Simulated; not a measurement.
# BSiH3 (triplet): B3LYP, BHLYP, wB97X-V over a scan of the distance B1–H4 along a hydrogen transfer, cc-pVDZ, part 2 of 3

Gaussian basis; cc-pVDZ, all electrons in the functionals. Earlier steps stand in the parts before.

## Step 12: BHLYP, 1.194 Å

Contents of in.yaml:

```yaml
crystal:
  periodic: [false, false, false]
  atoms:
    - {symbol: B, position_ang: [-2.293319, 0.000000, 0.000000]}
    - {symbol: H, position_ang: [-2.890052, 1.033571, 0.000000]}
    - {symbol: H, position_ang: [-2.890052, -1.033571, 0.000000]}
    - {symbol: H, position_ang: [-1.099854, 0.000000, 0.000000]}
    - {symbol: Si, position_ang: [1.129681, 0.000000, 0.000000]}
basis:
  gaussian: {orbitals: cc-pVDZ}
magnetization: {spin_polarized: true, initial_magnetization: 2}
hamiltonian: {xc: {name: BHLYP}}
```

Started as:

```bash
dft run in.yaml --threads 1 --pin off --events-out ev --progress --plain --max-ram 2393MiB
```

Standard output, shortened:

```text
Functional definition: BHLYP
  name "BHLYP"
  cite "Becke, J. Chem. Phys. 98, 1372 (1993) doi:10.1063/1.464304"
  cite "Becke, Phys. Rev. A 38, 3098 (1988) doi:10.1103/PhysRevA.38.3098"
  cite "Lee, Yang & Parr, Phys. Rev. B 37, 785 (1988) doi:10.1103/PhysRevB.37.785"
[...]
444 factors; integrals over basis functions are off by at most 1.2e-3 eV
[...]
mean field -8597.89628976 eV, -315.9668607852 hartree, gradient 2.9e-6 eV, S^2 2.005465; 2 other end points of the search recorded, 0 dependent functions left out
reference -8597.89643241 eV, -315.9668660274 hartree; 12, 10 occupied and 35, 37 virtual orbitals, 444 factors
Total energy: -8597.89643241 eV, -315.9668660274 hartree
```

It took 1.9 s on 1 thread of Arm Neoverse V1, shared host.

From the report: ⟨S²⟩ of the determinant 2.005 (pure triplet: 2.00).

## Step 13: BHLYP, 1.306 Å

Contents of in.yaml:

```yaml
crystal:
  periodic: [false, false, false]
  atoms:
    - {symbol: B, position_ang: [-2.296025, 0.000000, 0.000000]}
    - {symbol: H, position_ang: [-2.892758, 1.033571, 0.000000]}
    - {symbol: H, position_ang: [-2.892758, -1.033571, 0.000000]}
    - {symbol: H, position_ang: [-0.990025, 0.000000, 0.000000]}
    - {symbol: Si, position_ang: [1.126975, 0.000000, 0.000000]}
basis:
  gaussian: {orbitals: cc-pVDZ}
magnetization: {spin_polarized: true, initial_magnetization: 2}
hamiltonian: {xc: {name: BHLYP}}
```

Same command.

Standard output, shortened:

```text
Functional definition: BHLYP
  name "BHLYP"
  cite "Becke, J. Chem. Phys. 98, 1372 (1993) doi:10.1063/1.464304"
  cite "Becke, Phys. Rev. A 38, 3098 (1988) doi:10.1103/PhysRevA.38.3098"
  cite "Lee, Yang & Parr, Phys. Rev. B 37, 785 (1988) doi:10.1103/PhysRevB.37.785"
[...]
444 factors; integrals over basis functions are off by at most 1.4e-3 eV
[...]
mean field -8597.80144854 eV, -315.9633754347 hartree, gradient 8.3e-6 eV, S^2 2.005778; 2 other end points of the search recorded, 0 dependent functions left out
reference -8597.80159115 eV, -315.9633806755 hartree; 12, 10 occupied and 35, 37 virtual orbitals, 444 factors
Total energy: -8597.80159115 eV, -315.9633806755 hartree
```

Run time: 1.6 s. Hardware: 1 thread of Arm Neoverse V1, shared host.

From the report: ⟨S²⟩ of the determinant 2.006 (pure triplet: 2.00).

From 1.194 Å: +0.095 eV.

## Step 14: BHLYP, 1.419 Å

Contents of in.yaml:

```yaml
crystal:
  periodic: [false, false, false]
  atoms:
    - {symbol: B, position_ang: [-2.298742, 0.000000, 0.000000]}
    - {symbol: H, position_ang: [-2.895475, 1.033571, 0.000000]}
    - {symbol: H, position_ang: [-2.895475, -1.033571, 0.000000]}
    - {symbol: H, position_ang: [-0.879742, 0.000000, 0.000000]}
    - {symbol: Si, position_ang: [1.124258, 0.000000, 0.000000]}
basis:
  gaussian: {orbitals: cc-pVDZ}
magnetization: {spin_polarized: true, initial_magnetization: 2}
hamiltonian: {xc: {name: BHLYP}}
```

Launched as before.

Standard output, shortened:

```text
Functional definition: BHLYP
  name "BHLYP"
  cite "Becke, J. Chem. Phys. 98, 1372 (1993) doi:10.1063/1.464304"
  cite "Becke, Phys. Rev. A 38, 3098 (1988) doi:10.1103/PhysRevA.38.3098"
  cite "Lee, Yang & Parr, Phys. Rev. B 37, 785 (1988) doi:10.1103/PhysRevB.37.785"
[...]
445 factors; integrals over basis functions are off by at most 1.7e-3 eV
[...]
mean field -8597.52758706 eV, -315.9533112110 hartree, gradient 2.1e-5 eV, S^2 2.006196; 2 other end points of the search recorded, 0 dependent functions left out
reference -8597.52772950 eV, -315.9533164457 hartree; 12, 10 occupied and 35, 37 virtual orbitals, 445 factors
Total energy: -8597.52772950 eV, -315.9533164457 hartree
```

It took 1.7 s on 1 thread of Arm Neoverse V1, shared host.

From the report: ⟨S²⟩ of the determinant 2.006 (pure triplet: 2.00).

From 1.194 Å: +0.369 eV.

## Step 15: BHLYP, 1.532 Å

Contents of in.yaml:

```yaml
crystal:
  periodic: [false, false, false]
  atoms:
    - {symbol: B, position_ang: [-2.301459, 0.000000, 0.000000]}
    - {symbol: H, position_ang: [-2.898192, 1.033571, 0.000000]}
    - {symbol: H, position_ang: [-2.898192, -1.033571, 0.000000]}
    - {symbol: H, position_ang: [-0.769459, 0.000000, 0.000000]}
    - {symbol: Si, position_ang: [1.121541, 0.000000, 0.000000]}
basis:
  gaussian: {orbitals: cc-pVDZ}
magnetization: {spin_polarized: true, initial_magnetization: 2}
hamiltonian: {xc: {name: BHLYP}}
```

Same command.

Standard output, shortened:

```text
Functional definition: BHLYP
  name "BHLYP"
  cite "Becke, J. Chem. Phys. 98, 1372 (1993) doi:10.1063/1.464304"
  cite "Becke, Phys. Rev. A 38, 3098 (1988) doi:10.1103/PhysRevA.38.3098"
  cite "Lee, Yang & Parr, Phys. Rev. B 37, 785 (1988) doi:10.1103/PhysRevB.37.785"
[...]
447 factors; integrals over basis functions are off by at most 1.8e-3 eV
[...]
mean field -8597.16002298 eV, -315.9398034801 hartree, gradient 1.8e-5 eV, S^2 2.006818; 3 other end points of the search recorded, 0 dependent functions left out
reference -8597.16016486 eV, -315.9398086943 hartree; 12, 10 occupied and 35, 37 virtual orbitals, 447 factors
Total energy: -8597.16016486 eV, -315.9398086943 hartree
```

Run time: 3.5 s. Hardware: 1 thread of Arm Neoverse V1, shared host.

From the report: ⟨S²⟩ of the determinant 2.007 (pure triplet: 2.00).

From 1.194 Å: +0.736 eV.

## Step 16: BHLYP, 1.645 Å

Contents of in.yaml:

```yaml
crystal:
  periodic: [false, false, false]
  atoms:
    - {symbol: B, position_ang: [-2.304176, 0.000000, 0.000000]}
    - {symbol: H, position_ang: [-2.900909, 1.033571, 0.000000]}
    - {symbol: H, position_ang: [-2.900909, -1.033571, 0.000000]}
    - {symbol: H, position_ang: [-0.659176, 0.000000, 0.000000]}
    - {symbol: Si, position_ang: [1.118824, 0.000000, 0.000000]}
basis:
  gaussian: {orbitals: cc-pVDZ}
magnetization: {spin_polarized: true, initial_magnetization: 2}
hamiltonian: {xc: {name: BHLYP}}
```

Same command.

Standard output, shortened:

```text
Functional definition: BHLYP
  name "BHLYP"
  cite "Becke, J. Chem. Phys. 98, 1372 (1993) doi:10.1063/1.464304"
  cite "Becke, Phys. Rev. A 38, 3098 (1988) doi:10.1103/PhysRevA.38.3098"
  cite "Lee, Yang & Parr, Phys. Rev. B 37, 785 (1988) doi:10.1103/PhysRevB.37.785"
[...]
447 factors; integrals over basis functions are off by at most 1.7e-3 eV
[...]
mean field -8596.74441843 eV, -315.9245302947 hartree, gradient 2.0e-5 eV, S^2 2.008129; 3 other end points of the search recorded, 0 dependent functions left out
reference -8596.74455946 eV, -315.9245354776 hartree; 12, 10 occupied and 35, 37 virtual orbitals, 447 factors
Total energy: -8596.74455946 eV, -315.9245354776 hartree
```

It took 3.8 s on 1 thread of Arm Neoverse V1, shared host.

From the report: ⟨S²⟩ of the determinant 2.008 (pure triplet: 2.00).

From 1.194 Å: +1.152 eV.

## Step 17: BHLYP, 1.757 Å

Contents of in.yaml:

```yaml
crystal:
  periodic: [false, false, false]
  atoms:
    - {symbol: B, position_ang: [-2.306869, 0.000000, 0.000000]}
    - {symbol: H, position_ang: [-2.903602, 1.033571, 0.000000]}
    - {symbol: H, position_ang: [-2.903602, -1.033571, 0.000000]}
    - {symbol: H, position_ang: [-0.549869, 0.000000, 0.000000]}
    - {symbol: Si, position_ang: [1.116131, 0.000000, 0.000000]}
basis:
  gaussian: {orbitals: cc-pVDZ}
magnetization: {spin_polarized: true, initial_magnetization: 2}
hamiltonian: {xc: {name: BHLYP}}
```

Launched as before.

Standard output, shortened:

```text
Functional definition: BHLYP
  name "BHLYP"
  cite "Becke, J. Chem. Phys. 98, 1372 (1993) doi:10.1063/1.464304"
  cite "Becke, Phys. Rev. A 38, 3098 (1988) doi:10.1103/PhysRevA.38.3098"
  cite "Lee, Yang & Parr, Phys. Rev. B 37, 785 (1988) doi:10.1103/PhysRevB.37.785"
[...]
448 factors; integrals over basis functions are off by at most 1.9e-3 eV
[...]
mean field -8596.30016994 eV, -315.9082044638 hartree, gradient 1.6e-5 eV, S^2 2.012481; 5 other end points of the search recorded, 0 dependent functions left out
reference -8596.30031046 eV, -315.9082096279 hartree; 12, 10 occupied and 35, 37 virtual orbitals, 448 factors
Total energy: -8596.30031046 eV, -315.9082096279 hartree
```

Wall time 4.5 s (1 thread of Arm Neoverse V1, shared host).

From the report: ⟨S²⟩ of the determinant 2.012 (pure triplet: 2.00).

From 1.194 Å: +1.596 eV.

## Step 18: BHLYP, 1.870 Å

Contents of in.yaml:

```yaml
crystal:
  periodic: [false, false, false]
  atoms:
    - {symbol: B, position_ang: [-2.309586, 0.000000, 0.000000]}
    - {symbol: H, position_ang: [-2.906319, 1.033571, 0.000000]}
    - {symbol: H, position_ang: [-2.906319, -1.033571, 0.000000]}
    - {symbol: H, position_ang: [-0.439586, 0.000000, 0.000000]}
    - {symbol: Si, position_ang: [1.113414, 0.000000, 0.000000]}
basis:
  gaussian: {orbitals: cc-pVDZ}
magnetization: {spin_polarized: true, initial_magnetization: 2}
hamiltonian: {xc: {name: BHLYP}}
```

Same command.

Standard output, shortened:

```text
Functional definition: BHLYP
  name "BHLYP"
  cite "Becke, J. Chem. Phys. 98, 1372 (1993) doi:10.1063/1.464304"
  cite "Becke, Phys. Rev. A 38, 3098 (1988) doi:10.1103/PhysRevA.38.3098"
  cite "Lee, Yang & Parr, Phys. Rev. B 37, 785 (1988) doi:10.1103/PhysRevB.37.785"
[...]
448 factors; integrals over basis functions are off by at most 1.4e-3 eV
[...]
mean field -8596.01956610 eV, -315.8978924628 hartree, gradient 8.6e-6 eV, S^2 2.012764; 3 other end points of the search recorded, 0 dependent functions left out
reference -8596.01971748 eV, -315.8978980260 hartree; 12, 10 occupied and 35, 37 virtual orbitals, 448 factors
Total energy: -8596.01971748 eV, -315.8978980260 hartree
```

It took 2.9 s on 1 thread of Arm Neoverse V1, shared host.

From the report: ⟨S²⟩ of the determinant 2.013 (pure triplet: 2.00).

From 1.194 Å: +1.877 eV.

## Step 19: BHLYP, 1.983 Å

Contents of in.yaml:

```yaml
crystal:
  periodic: [false, false, false]
  atoms:
    - {symbol: B, position_ang: [-2.312303, 0.000000, 0.000000]}
    - {symbol: H, position_ang: [-2.909036, 1.033571, 0.000000]}
    - {symbol: H, position_ang: [-2.909036, -1.033571, 0.000000]}
    - {symbol: H, position_ang: [-0.329303, 0.000000, 0.000000]}
    - {symbol: Si, position_ang: [1.110697, 0.000000, 0.000000]}
basis:
  gaussian: {orbitals: cc-pVDZ}
magnetization: {spin_polarized: true, initial_magnetization: 2}
hamiltonian: {xc: {name: BHLYP}}
```

Launched as before.

Standard output, shortened:

```text
Functional definition: BHLYP
  name "BHLYP"
  cite "Becke, J. Chem. Phys. 98, 1372 (1993) doi:10.1063/1.464304"
  cite "Becke, Phys. Rev. A 38, 3098 (1988) doi:10.1103/PhysRevA.38.3098"
  cite "Lee, Yang & Parr, Phys. Rev. B 37, 785 (1988) doi:10.1103/PhysRevB.37.785"
[...]
448 factors; integrals over basis functions are off by at most 1.9e-3 eV
[...]
mean field -8595.86836930 eV, -315.8923360830 hartree, gradient 3.3e-6 eV, S^2 2.008882; 3 other end points of the search recorded, 0 dependent functions left out
reference -8595.86852102 eV, -315.8923416587 hartree; 12, 10 occupied and 35, 37 virtual orbitals, 448 factors
Total energy: -8595.86852102 eV, -315.8923416587 hartree
```

It took 2.7 s on 1 thread of Arm Neoverse V1, shared host.

From the report: ⟨S²⟩ of the determinant 2.009 (pure triplet: 2.00).

From 1.194 Å: +2.028 eV.

## Step 20: wB97X-V, 1.110 Å

Contents of in.yaml:

```yaml
crystal:
  periodic: [false, false, false]
  atoms:
    - {symbol: B, position_ang: [-2.291312, 0.000000, 0.000000]}
    - {symbol: H, position_ang: [-2.888045, 1.033571, 0.000000]}
    - {symbol: H, position_ang: [-2.888045, -1.033571, 0.000000]}
    - {symbol: H, position_ang: [-1.181312, 0.000000, 0.000000]}
    - {symbol: Si, position_ang: [1.131688, 0.000000, 0.000000]}
basis:
  gaussian: {orbitals: cc-pVDZ}
magnetization: {spin_polarized: true, initial_magnetization: 2}
hamiltonian: {xc: {name: wB97X-V}}
```

Same command.

Standard output, shortened:

```text
Functional definition: wB97X-V
  name "wB97X-V"
  cite "Mardirossian & Head-Gordon, Phys. Chem. Chem. Phys. 16, 9904 (2014) doi:10.1039/C3CP54374A"
  cite "Becke, J. Chem. Phys. 107, 8554 (1997) doi:10.1063/1.475007"
  cite "Vydrov & Van Voorhis, J. Chem. Phys. 133, 244103 (2010) doi:10.1063/1.3521275"
[...]
      + integral(e_c_pw_opposite_spin*poly(b97_u_opposite, cos0, cos1)) + vv10(b, c)
444 factors; integrals over basis functions are off by at most 1.1e-3 eV
169 factors; integrals over basis functions are off by at most 1.5e-5 eV
[...]
mean field -8596.29862788 eV, -315.9081477942 hartree, gradient 1.3e-5 eV, S^2 2.003788; 2 other end points of the search recorded, 0 dependent functions left out
reference -8596.29862786 eV, -315.9081477934 hartree; 12, 10 occupied and 35, 37 virtual orbitals, 444 factors
Total energy: -8596.29862786 eV, -315.9081477934 hartree
```

It took 8.5 s on 1 thread of Arm Neoverse V1, shared host.

From the report: ⟨S²⟩ of the determinant 2.004 (pure triplet: 2.00).

## Step 21: wB97X-V, 1.194 Å

Contents of in.yaml:

```yaml
crystal:
  periodic: [false, false, false]
  atoms:
    - {symbol: B, position_ang: [-2.293319, 0.000000, 0.000000]}
    - {symbol: H, position_ang: [-2.890052, 1.033571, 0.000000]}
    - {symbol: H, position_ang: [-2.890052, -1.033571, 0.000000]}
    - {symbol: H, position_ang: [-1.099854, 0.000000, 0.000000]}
    - {symbol: Si, position_ang: [1.129681, 0.000000, 0.000000]}
basis:
  gaussian: {orbitals: cc-pVDZ}
magnetization: {spin_polarized: true, initial_magnetization: 2}
hamiltonian: {xc: {name: wB97X-V}}
```

The command is unchanged.

Standard output, shortened:

```text
Functional definition: wB97X-V
  name "wB97X-V"
  cite "Mardirossian & Head-Gordon, Phys. Chem. Chem. Phys. 16, 9904 (2014) doi:10.1039/C3CP54374A"
  cite "Becke, J. Chem. Phys. 107, 8554 (1997) doi:10.1063/1.475007"
  cite "Vydrov & Van Voorhis, J. Chem. Phys. 133, 244103 (2010) doi:10.1063/1.3521275"
[...]
      + integral(e_c_pw_opposite_spin*poly(b97_u_opposite, cos0, cos1)) + vv10(b, c)
444 factors; integrals over basis functions are off by at most 1.2e-3 eV
169 factors; integrals over basis functions are off by at most 1.4e-5 eV
[...]
mean field -8596.44887927 eV, -315.9136694307 hartree, gradient 2.4e-5 eV, S^2 2.003921; 2 other end points of the search recorded, 0 dependent functions left out
reference -8596.44887924 eV, -315.9136694298 hartree; 12, 10 occupied and 35, 37 virtual orbitals, 444 factors
Total energy: -8596.44887924 eV, -315.9136694298 hartree
```

Run time: 8.5 s. Hardware: 1 thread of Arm Neoverse V1, shared host.

From the report: ⟨S²⟩ of the determinant 2.004 (pure triplet: 2.00).

## Step 22: wB97X-V, 1.306 Å

Contents of in.yaml:

```yaml
crystal:
  periodic: [false, false, false]
  atoms:
    - {symbol: B, position_ang: [-2.296025, 0.000000, 0.000000]}
    - {symbol: H, position_ang: [-2.892758, 1.033571, 0.000000]}
    - {symbol: H, position_ang: [-2.892758, -1.033571, 0.000000]}
    - {symbol: H, position_ang: [-0.990025, 0.000000, 0.000000]}
    - {symbol: Si, position_ang: [1.126975, 0.000000, 0.000000]}
basis:
  gaussian: {orbitals: cc-pVDZ}
magnetization: {spin_polarized: true, initial_magnetization: 2}
hamiltonian: {xc: {name: wB97X-V}}
```

Launched as before.

Standard output:

```text
Functional definition: wB97X-V
  name "wB97X-V"
  cite "Mardirossian & Head-Gordon, Phys. Chem. Chem. Phys. 16, 9904 (2014) doi:10.1039/C3CP54374A"
  cite "Becke, J. Chem. Phys. 107, 8554 (1997) doi:10.1063/1.475007"
  cite "Vydrov & Van Voorhis, J. Chem. Phys. 133, 244103 (2010) doi:10.1063/1.3521275"
  parameter omega = 0.3/bohr
  parameter cx = 0.167
  parameter cx1 = 0.603
  parameter cx2 = 1.194
  parameter css0 = 0.556
  parameter css1 = -0.257
  parameter cos0 = 1.219
  parameter cos1 = -1.850
  parameter b = 6.0
  parameter c = 0.01
  exchange = spin_sum(e_x_unif_sr(omega)*poly(b97_u_x, 1 - cx, cx1, cx2)) + cx*exact_x_sr(omega) + exact_x_lr(omega)
  correlation = spin_sum(e_c_pw_same_spin*poly(b97_u_same, css0, css1))
      + integral(e_c_pw_opposite_spin*poly(b97_u_opposite, cos0, cos1)) + vv10(b, c)
444 factors; integrals over basis functions are off by at most 1.4e-3 eV
169 factors; integrals over basis functions are off by at most 1.4e-5 eV
mean field evaluation 1: about -8593.4646 eV, gradient 1.2e1 eV
mean field evaluation 2: about -8594.7052 eV, gradient 1.1e1 eV
mean field evaluation 4: about -8596.1791 eV, gradient 1.5e0 eV
mean field evaluation 8: about -8596.3818 eV, gradient 1.1e-1 eV
mean field evaluation 16: about -8596.3822 eV, gradient 3.2e-4 eV
mean field -8596.38219094 eV, -315.9112186799 hartree, gradient 1.5e-5 eV, S^2 2.004170; 2 other end points of the search recorded, 0 dependent functions left out
reference -8596.38219091 eV, -315.9112186788 hartree; 12, 10 occupied and 35, 37 virtual orbitals, 444 factors
Total energy: -8596.38219091 eV, -315.9112186788 hartree
```

Run time: 8 s. Hardware: 1 thread of Arm Neoverse V1, shared host.

From the report: ⟨S²⟩ of the determinant 2.004 (pure triplet: 2.00).

From 1.194 Å: +0.067 eV.

[end of part 2 of 3]
